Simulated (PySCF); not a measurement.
Cubic BN: Hartree–Fock at its full settings (triple- and quadruple-zeta Gaussian bases combined, k meshes up to 4×4×4, GTH-HF pseudopotentials; uncertain by about 0.02 Å and 13 GPa) and at cheaper ones, in a cell of 2 atoms.

```tsv
level and setting	lattice parameter a (Å)	bulk modulus (GPa)
Hartree–Fock (PySCF)	3.605	426
Hartree–Fock/GTH-SZV (2×2×2 k mesh) (PySCF)	3.689	373
Hartree–Fock/STO-3G (2×2×2 k mesh) (PySCF)	3.643	485
```

Largest shifts from the full settings: lattice constant a +2.33 % (Hartree–Fock/GTH-SZV (2×2×2 k mesh)), against a difference of +0.33 % of the full result from the reference 3.593 Å (measured, corrected for zero-point motion; as tabulated in Goldzak et al. (2022), arXiv:2208.04865); bulk modulus +13.8 % (Hartree–Fock/STO-3G (2×2×2 k mesh)), against a difference of +3.9 % of the full result from the reference 410 GPa (measured, 0 K value with the zero-point phonon effect removed, sources range from 388 to 410; as tabulated in Mejia-Rodriguez and Trickey (2018), arXiv:1807.09216).

The shifts hold more than basis and k mesh: the GTH-SZV run uses GTH-PADE pseudopotentials, and the STO-3G run treats all electrons. The full result's difference from the reference lattice constant lies within its uncertainty.

Run with cheap settings on purpose, which may leave them unconverged: Hartree–Fock/GTH-SZV (2×2×2 k mesh), Hartree–Fock/STO-3G (2×2×2 k mesh).
